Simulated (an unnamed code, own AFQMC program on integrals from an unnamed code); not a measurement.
**BHO (singlet): AFQMC on the coupled-cluster ladder at scale of all distances = 1.750, cc-pVDZ**

How near does AFQMC come to the top of the ladder for BHO (singlet)?

Method: cc-pVDZ, frozen cores; program: unnamed code, Gaussian basis, and an in-house AFQMC program on its integrals; all values are calculated.

The runs, in order: 

9 further runs of the same task are left out: 9 that didn't finish. Runs told in other sessions of the task aren't counted.

**1. The geometry**

The geometry derives from a PBE0/def2-TZVP stationary point (not a proven minimum). All distances are scaled together.

3 atoms, charge 0, spin multiplicity 1.

Atoms are counted from 1 here; the program's logs count them from 0.

No contacts short enough for the rule that draws bonds.

**2. PBE (unrestricted)**

File in.yaml:

```yaml
crystal:
  periodic: [false, false, false]
  atoms:
    - {symbol: B, position_ang: [0.000000, 0.000000, 2.039553]}
    - {symbol: O, position_ang: [0.000000, 0.000000, -0.186571]}
    - {symbol: H, position_ang: [0.000000, 0.000000, -1.852982]}
basis:
  gaussian: {orbitals: cc-pVDZ}
magnetization: {spin_polarized: true, initial_magnetization: 0}
hamiltonian: {xc: {name: PBE}}
output: {orbitals: {seedname: orbitals}}
```

Run with:

```sh
$ dft run in.yaml --threads 1 --pin off --events-out ev --progress --plain --max-ram 1382MiB
```

What it wrote:

```text
Functional definition: PBE
  name "PBE"
  cite "Perdew, Burke & Ernzerhof, Phys. Rev. Lett. 77, 3865 (1996) doi:10.1103/PhysRevLett.77.3865"
  parent pbe
  parameter kappa = 0.804
  parameter beta = 0.06672455060314922
  exchange = pbe_x(kappa = kappa, mu = beta*pi^2/3)
  correlation = pbe_c(beta = beta)
347 factors; their error is unknown
mean field evaluation 1: about -2715.2364 eV, gradient 4.9e1 eV
mean field evaluation 2: about -2445.1132 eV, gradient 1.6e2 eV
mean field evaluation 4: about -2717.9164 eV, gradient 3.9e1 eV
mean field evaluation 8: about -2727.2532 eV, gradient 1.2e0 eV
mean field evaluation 16: about -2727.2361 eV, gradient 1.0e-3 eV
mean field evaluation 32: about -2719.3641 eV, gradient 8.8e-6 eV
mean field evaluation 64: about -2725.3988 eV, gradient 1.3e-2 eV
mean field evaluation 96: about -2721.3258 eV, gradient 2.5e1 eV
mean field -2727.23606300 eV, -100.2240767283 hartree, gradient 6.3e-6 eV, S^2 0.000000; 12 other end points of the search recorded, 0 dependent functions left out
reference -2727.23609052 eV, -100.2240777398 hartree; 7, 7 occupied and 26, 26 virtual orbitals, 347 factors
Total energy: -2727.23609052 eV, -100.2240777398 hartree
```

Wall time 2.7 s (1 thread of Intel Xeon Platinum 8375C at 2.90GHz (Ice Lake), shared host).

From the report: ⟨S²⟩ of the determinant 0.000 (pure singlet: 0.00).

**3. r2SCAN (unrestricted)**

in.yaml, as its differences from that of step 2:

```diff
@@ -9,3 +9,2 @@
 magnetization: {spin_polarized: true, initial_magnetization: 0}
-hamiltonian: {xc: {name: PBE}}
-output: {orbitals: {seedname: orbitals}}
+hamiltonian: {xc: {name: r2SCAN}}
```

Same command.

What it wrote, shortened:

```text
Functional definition: r2SCAN
  name "r2SCAN"
  cite "Furness, Kaplan, Ning, Perdew & Sun, J. Phys. Chem. Lett. 11, 8208 (2020) doi:10.1021/acs.jpclett.0c02405"
  cite "Furness, Kaplan, Ning, Perdew & Sun, J. Phys. Chem. Lett. 11, 9248 (2020) doi:10.1021/acs.jpclett.0c03077"
  parent r2scan
[...]
347 factors; their error is unknown
[...]
mean field -2728.53162647 eV, -100.2716878076 hartree, gradient 7.6e-6 eV, S^2 0.341728; 14 other end points of the search recorded, 0 dependent functions left out
reference -2728.53163598 eV, -100.2716881571 hartree; 7, 7 occupied and 26, 26 virtual orbitals, 347 factors
Total energy: -2728.53163598 eV, -100.2716881571 hartree
```

Run time: 5.5 s. Hardware: 1 thread of Intel Xeon Platinum 8375C at 2.90GHz (Ice Lake), shared host.

From the report: ⟨S²⟩ of the determinant 0.342 (pure singlet: 0.00).

**4. PBE0 (unrestricted)**

in.yaml, as its differences from that of step 3:

```diff
@@ -9,2 +9,3 @@
 magnetization: {spin_polarized: true, initial_magnetization: 0}
-hamiltonian: {xc: {name: r2SCAN}}
+hamiltonian: {xc: {name: PBE0}}
+output: {orbitals: {seedname: orbitals}}
```

Same command.

What it wrote, shortened:

```text
Functional definition: PBE0
  name "PBE0"
  cite "Adamo & Barone, J. Chem. Phys. 110, 6158 (1999) doi:10.1063/1.478522"
  cite "Perdew, Burke & Ernzerhof, Phys. Rev. Lett. 77, 3865 (1996) doi:10.1103/PhysRevLett.77.3865"
  parent pbe
[...]
304 factors; integrals over basis functions are off by at most 1.4e-3 eV
[...]
mean field -2726.44531627 eV, -100.1950173219 hartree, gradient 4.9e-6 eV, S^2 0.318562; 7 other end points of the search recorded, 0 dependent functions left out
reference -2726.44533844 eV, -100.1950181367 hartree; 7, 7 occupied and 26, 26 virtual orbitals, 304 factors
Total energy: -2726.44533844 eV, -100.1950181367 hartree
```

Run time: 2.6 s. Hardware: 1 thread of Intel Xeon Platinum 8375C at 2.90GHz (Ice Lake), shared host.

From the report: ⟨S²⟩ of the determinant 0.319 (pure singlet: 0.00).

**5. B3LYP (unrestricted)**

in.yaml, as its differences from that of step 4:

```diff
@@ -9,3 +9,2 @@
 magnetization: {spin_polarized: true, initial_magnetization: 0}
-hamiltonian: {xc: {name: PBE0}}
-output: {orbitals: {seedname: orbitals}}
+hamiltonian: {xc: {name: B3LYP}}
```

Launched as before.

What it wrote, shortened:

```text
Functional definition: B3LYP
  name "B3LYP"
  cite "Stephens, Devlin, Chabalowski & Frisch, J. Phys. Chem. 98, 11623 (1994) doi:10.1021/j100096a001"
  cite "Becke, Phys. Rev. A 38, 3098 (1988) doi:10.1103/PhysRevA.38.3098"
  cite "Lee, Yang & Parr, Phys. Rev. B 37, 785 (1988) doi:10.1103/PhysRevB.37.785"
  cite "Vosko, Wilk & Nusair, Can. J. Phys. 58, 1200 (1980) doi:10.1139/p80-159"
[...]
304 factors; integrals over basis functions are off by at most 1.4e-3 eV
[...]
mean field -2730.12486182 eV, -100.3302381267 hartree, gradient 6.6e-6 eV, S^2 0.165403; 5 other end points of the search recorded, 0 dependent functions left out
reference -2730.12505700 eV, -100.3302452997 hartree; 7, 7 occupied and 26, 26 virtual orbitals, 304 factors
Total energy: -2730.12505700 eV, -100.3302452997 hartree
```

It took 1.1 s on 1 thread of Intel Xeon Platinum 8375C at 2.90GHz (Ice Lake), shared host.

From the report: ⟨S²⟩ of the determinant 0.165 (pure singlet: 0.00).

**6. wB97M-V (unrestricted)**

in.yaml, as its differences from that of step 5:

```diff
@@ -9,2 +9,3 @@
 magnetization: {spin_polarized: true, initial_magnetization: 0}
-hamiltonian: {xc: {name: B3LYP}}
+hamiltonian: {xc: {name: wB97M-V}}
+output: {orbitals: {seedname: orbitals}}
```

The command is unchanged.

What it wrote, shortened:

```text
Functional definition: wB97M-V
  name "wB97M-V"
  cite "Mardirossian & Head-Gordon, J. Chem. Phys. 144, 214110 (2016) doi:10.1063/1.4952647"
  cite "Becke, J. Chem. Phys. 107, 8554 (1997) doi:10.1063/1.475007"
  cite "Vydrov & Van Voorhis, J. Chem. Phys. 133, 244103 (2010) doi:10.1063/1.3521275"
  # Of w^i u^j: cxij and so on, Table III.
[...]
  gx(w, u) = 1 - cx + cx01*u + cx10*w
  gss(w, u) = css00 + css04*u^4 + css10*w + css20*w^2 + css43*w^4*u^3
  gos(w, u) = cos00 + cos10*w + (cos20 + cos21*u)*w^2 + (cos60 + cos61*u)*w^6
[...]
      + integral(e_c_pw_mod_opposite_spin*gos(b97_w_opposite, b97_u_opposite)) + vv10(b, c)
304 factors; integrals over basis functions are off by at most 1.4e-3 eV
91 factors; integrals over basis functions are off by at most 2.8e-5 eV
[...]
mean field -2728.78995814 eV, -100.2811813212 hartree, gradient 4.6e-6 eV, S^2 0.000000; 3 other end points of the search recorded, 0 dependent functions left out
reference -2728.78999235 eV, -100.2811825784 hartree; 7, 7 occupied and 26, 26 virtual orbitals, 304 factors
Total energy: -2728.78999235 eV, -100.2811825784 hartree
```

It took 2.1 s on 1 thread of Intel Xeon Platinum 8375C at 2.90GHz (Ice Lake), shared host.

From the report: ⟨S²⟩ of the determinant 0.000 (pure singlet: 0.00).

**7. B2PLYP (unrestricted)**

in.yaml, as its differences from that of step 6:

```diff
@@ -9,3 +9,3 @@
 magnetization: {spin_polarized: true, initial_magnetization: 0}
-hamiltonian: {xc: {name: wB97M-V}}
-output: {orbitals: {seedname: orbitals}}
+hamiltonian: {xc: {name: B2PLYP}}
+correlation: {electrons: outside_noble_gas}
```

Same command.

What it wrote, shortened:

```text
Functional definition: B2PLYP
  name "B2PLYP"
  cite "Grimme, J. Chem. Phys. 124, 034108 (2006) doi:10.1063/1.2148954"
  cite "Becke, Phys. Rev. A 38, 3098 (1988) doi:10.1103/PhysRevA.38.3098"
  cite "Lee, Yang & Parr, Phys. Rev. B 37, 785 (1988) doi:10.1103/PhysRevB.37.785"
[...]
304 factors; integrals over basis functions are off by at most 1.4e-3 eV
[...]
mean field -2725.06319064 eV, -100.1442251418 hartree, gradient 1.1e-6 eV, S^2 1.266925; 13 other end points of the search recorded, 0 dependent functions left out
2 core orbitals not correlated: weight in the atoms' cores, before any rotation towards them, 1.000 or more for the frozen orbitals, at most 0.000 for the correlated occupied ones
reference -2725.06331971 eV, -100.1442298850 hartree; 5, 5 occupied and 26, 26 virtual orbitals, 304 factors
second order -6.51550516 eV of doubles, -0.00000000 eV of singles
Total energy: -2726.82250610 eV, -100.2088787925 hartree
```

It took 6 s on 1 thread of Intel Xeon Platinum 8375C at 2.90GHz (Ice Lake), shared host.

From the report: ⟨S²⟩ of the determinant 1.267 (pure singlet: 0.00). The determinant of B2PLYP (⟨S²⟩ 1.27) is far from a pure spin state, so its energy mixes those of several spin states; that is harmless only where they are near-degenerate.

**8. CCSD(T) on RHF**

in.yaml, as its differences from that of step 7:

```diff
@@ -8,4 +8,3 @@
   gaussian: {orbitals: cc-pVDZ}
-magnetization: {spin_polarized: true, initial_magnetization: 0}
-hamiltonian: {xc: {name: B2PLYP}}
-correlation: {electrons: outside_noble_gas}
+magnetization: {spin_polarized: false}
+correlation: {method: ccsd_t, electrons: outside_noble_gas, hamiltonian_folder: ham}
```

The command is unchanged.

What it wrote, shortened:

```text
Functional definition: HF
  name "HF"
  cite "Fock, Z. Phys. 61, 126 (1930) doi:10.1007/BF01340294"
  parent pbe
[...]
304 factors; integrals over basis functions are off by at most 1.4e-3 eV
[...]
mean field -2714.11616336 eV, -99.7419293095 hartree, gradient 3.7e-6 eV, S^2 0.000000; 0 other end points of the search recorded, 0 dependent functions left out; unrestricted orbitals would lower it
[...]
unrestricted determinant -2716.37926405 eV, -99.8250967258 hartree, S^2 1.6197
2 core orbitals not correlated: weight in the atoms' cores, before any rotation towards them, 1.000 or more for the frozen orbitals, at most 0.000 for the correlated occupied ones
reference -2714.11616336 eV, -99.7419293095 hartree; 5, 5 occupied and 26, 26 virtual orbitals, 304 factors
second order -7.55468767 eV of doubles, -0.00000000 eV of singles
cycle   1  -7.44668306 eV  change    1.1e-1 eV  update   2.2e-1
[...]
cycle  15  -8.51331883 eV  change   -8.2e-6 eV  update   5.6e-6
perturbative correction -0.78201332 eV, -0.0287384595 hartree
Total energy: -2723.41149552 eV, -100.0835264656 hartree
```

It took 1.5 s on 1 thread of Intel Xeon Platinum 8375C at 2.90GHz (Ice Lake), shared host.

From the report: correlation -9.2953 eV; T1 0.096; largest double amplitude 0.14.

This run also writes the integrals to the folder ham.

**9. CCSDT(Q) on RHF**

in.yaml, as its differences from that of step 8:

```diff
@@ -9,2 +9,2 @@
 magnetization: {spin_polarized: false}
-correlation: {method: ccsd_t, electrons: outside_noble_gas, hamiltonian_folder: ham}
+correlation: {method: ccsdt_q, electrons: outside_noble_gas}
```

Launched as before.

What it wrote, shortened:

```text
Functional definition: HF
  name "HF"
  cite "Fock, Z. Phys. 61, 126 (1930) doi:10.1007/BF01340294"
  parent pbe
[...]
539 factors; integrals over basis functions are off by at most 1.9e-7 eV
[...]
mean field -2714.11621199 eV, -99.7419310968 hartree, gradient 3.7e-6 eV, S^2 0.000000; 0 other end points of the search recorded, 0 dependent functions left out; unrestricted orbitals would lower it
[...]
unrestricted determinant -2716.37930917 eV, -99.8250983839 hartree, S^2 1.6202
2 core orbitals not correlated: weight in the atoms' cores, before any rotation towards them, 1.000 or more for the frozen orbitals, at most 0.000 for the correlated occupied ones
reference -2714.11621199 eV, -99.7419310968 hartree; 5, 5 occupied and 26, 26 virtual orbitals, 539 factors
second order -7.55474011 eV of doubles, -0.00000000 eV of singles
cycle   1  -7.44669659 eV  change    1.1e-1 eV  update   2.4e-1
[...]
cycle  30  -9.26588939 eV  change   -2.3e-7 eV  update   5.0e-7
perturbative correction -0.96203581 eV, -0.0353541639 hartree
WARN: the results are in doubt because among natural orbitals full CI differs from the method by +0.500 eV
Total energy: -2724.34413720 eV, -100.1178004152 hartree
In doubt: among natural orbitals full CI differs from the method by +0.500 eV
```

It took 4.2 s on 1 thread of Intel Xeon Platinum 8375C at 2.90GHz (Ice Lake), shared host.

From the report: correlation -10.2279 eV; T1 0.127; largest double amplitude 0.17. Mind the lines of doubt at the end of the log.

**10. Phaseless AFQMC, CISD trial on RHF**

It reads the integrals that the CCSD(T) run on this determinant wrote.

Run with:

```sh
$ afqmc ham --method phaseless --trial cisd --walkers 60 --populations 1 --least-time 40 --time-step 0.005 --steps-per-block 50 --equilibration-blocks 40 --max-blocks 300 --target-error 0.00076 --factor-cut 1e-05 --seed 3978 --release-times 0.24,0.51,0.99,1.62,2.4 --release-step 0.03 --release-every 4 --taylor-order 6
```

What it wrote:

```text
orbitals 31  electrons 5 5  factors 197 of 304
reference energy -99.74192931 Eh
CCSD correlation -0.31285808 Eh in 16 cycles, weight of the determinant in the CISD state 0.7021
energy of the start -100.054787 Eh
 block  time / (1/Eh)  mean weight  energy / Eh
     1     0.250  0.9989  -100.051651
     2     0.500  0.9991  -100.058695
     3     0.750  1.0018  -100.061502
     4     1.000  0.9979  -100.062235
     5     1.250  0.9983  -100.060166
     6     1.500  1.0016  -100.058659
     7     1.750  0.9998  -100.060271
     8     2.000  0.9998  -100.071674
     9     2.250  0.9984  -100.083607
    10     2.500  1.0029  -100.094768
    17     4.250  0.9999  -100.090139
    25     6.250  0.9974  -100.062934
    33     8.250  1.0034  -100.098786
    41    10.250  1.0021  -100.082850
    49    12.250  0.9990  -100.071901
    57    14.250  0.9990  -100.095894
    65    16.250  1.0036  -100.024794
    73    18.250  1.0015  -100.055455
    81    20.250  1.0020  -100.046325
    89    22.250  0.9976  -100.071198
    97    24.250  0.9977  -100.080489
   105    26.250  0.9993  -100.046273
   113    28.250  1.0010  -100.067297
   121    30.250  0.9992  -100.065168
   129    32.250  1.0012  -100.079152
   137    34.250  1.0029  -100.059932
   145    36.250  1.0012  -100.077201
   153    38.250  0.9986  -100.075708
   161    40.250  1.0003  -100.071904
   169    42.250  0.9991  -100.057064
   177    44.250  1.0006  -100.080500
   185    46.250  0.9997  -100.108627
   193    48.250  0.9990  -100.062207
   201    50.250  1.0014  -100.128807
   209    52.250  1.0014  -100.069144
   217    54.250  0.9982  -100.096762
   225    56.250  0.9968  -100.079162
   233    58.250  0.9988  -100.087709
   241    60.250  1.0003  -100.053079
   249    62.250  0.9966  -100.061267
   257    64.250  1.0017  -100.063806
   265    66.250  1.0007  -100.092585
   273    68.250  1.0005  -100.129653
   281    70.250  0.9998  -100.054528
   289    72.250  1.0015  -100.082763
   297    74.250  1.0025  -100.055665
   305    76.250  0.9989  -100.052286
   313    78.250  0.9990  -100.079330
   321    80.250  1.0042  -100.097863
   329    82.250  1.0028  -100.099933
   337    84.250  0.9965  -100.066589
blocks merged  error / Eh  count
     1  0.001290  300
     2  0.001626  150
     4  0.002036  75
     8  0.002336  37
    16  0.002624  18
    32  0.003212  9
released: time / (1/Eh)  energy / Eh  error  mean overlap
  0.24  -100.075813  0.002073  0.9941
  0.51  -100.075127  0.003084  0.9856
  0.99  -100.078764  0.004738  0.9678
  1.62  -100.085604  0.007220  0.9961
  2.40  -100.103341  0.017820  1.0406
energy -100.073381 +/- 0.002624 Eh
```

Energy -2723.1354 ± 0.0714 eV. The run doesn't count as converged. Caveats: constraint bias not in the error; error above the target. The error still grows with block length (0.0636 to 0.0874 eV), so the bar may be too small.

**11. Phaseless AFQMC, single-determinant trial on RHF**

It reads the integrals that the CCSD(T) run on this determinant wrote.

Run with:

```sh
$ afqmc ham --method phaseless --trial hf --walkers 120 --populations 1 --least-time 40 --time-step 0.005 --steps-per-block 20 --equilibration-blocks 160 --max-blocks 600 --target-error 0.00228 --factor-cut 1e-05 --seed 2000 --taylor-order 6
```

What it wrote:

```text
orbitals 31  electrons 5 5  factors 197 of 304
reference energy -99.74192931 Eh
CCSD correlation -0.31285808 Eh in 16 cycles, weight of the determinant in the CISD state 0.7021
energy of the start -99.741929 Eh
 block  time / (1/Eh)  mean weight  energy / Eh
     1     0.100  1.0015  -99.813499
     2     0.200  1.0041  -99.854949
     3     0.300  1.0015  -99.892349
     4     0.400  1.0022  -99.920418
     5     0.500  1.0006  -99.924734
     6     0.600  1.0025  -99.929580
     7     0.700  1.0000  -99.940980
     8     0.800  0.9969  -99.953053
     9     0.900  1.0006  -99.963994
    10     1.000  0.9992  -99.995118
    20     2.000  1.0011  -100.013009
    39     3.900  1.0015  -100.085518
    58     5.800  1.0002  -100.065169
    77     7.700  1.0011  -100.059917
    96     9.600  0.9956  -100.105391
   115    11.500  1.0027  -100.042336
   134    13.400  1.0019  -100.058889
   153    15.300  0.9994  -100.134271
   172    17.200  0.9983  -100.107483
   191    19.100  0.9996  -100.036833
   210    21.000  1.0001  -100.016743
   229    22.900  0.9984  -100.031824
   248    24.800  0.9953  -100.125091
   267    26.700  1.0042  -100.265853
   286    28.600  0.9997  -100.054934
   305    30.500  0.9982  -99.999937
   324    32.400  1.0027  -100.064369
   343    34.300  1.0003  -100.039140
   362    36.200  1.0002  -100.172041
   381    38.100  0.9988  -100.062671
   400    40.000  1.0000  -100.058377
   419    41.900  1.0041  -100.109221
   438    43.800  1.0018  -100.084747
   457    45.700  0.9996  -100.101009
   476    47.600  1.0006  -100.011522
   495    49.500  0.9995  -100.112780
   514    51.400  0.9974  -100.162381
   533    53.300  1.0001  -100.116064
   552    55.200  0.9966  -99.963907
   571    57.100  1.0004  -100.080624
   590    59.000  1.0021  -100.030756
   609    60.900  1.0000  -100.057061
   628    62.800  0.9989  -100.045476
   647    64.700  1.0005  -100.020476
   666    66.600  0.9994  -100.143935
   685    68.500  1.0000  -100.141466
   704    70.400  0.9989  -100.092498
   723    72.300  0.9986  -100.101814
   742    74.200  1.0010  -100.148352
blocks merged  error / Eh  count
     1  0.001971  600
     2  0.002554  300
     4  0.003197  150
     8  0.003878  75
    16  0.004657  37
    32  0.005205  18
    64  0.004707  9
energy -100.083586 +/- 0.005205 Eh
```

Energy -2723.4131 ± 0.1416 eV. Caveats: constraint bias not in the error; error above the target.

(Part 1 of 2 ends here.)
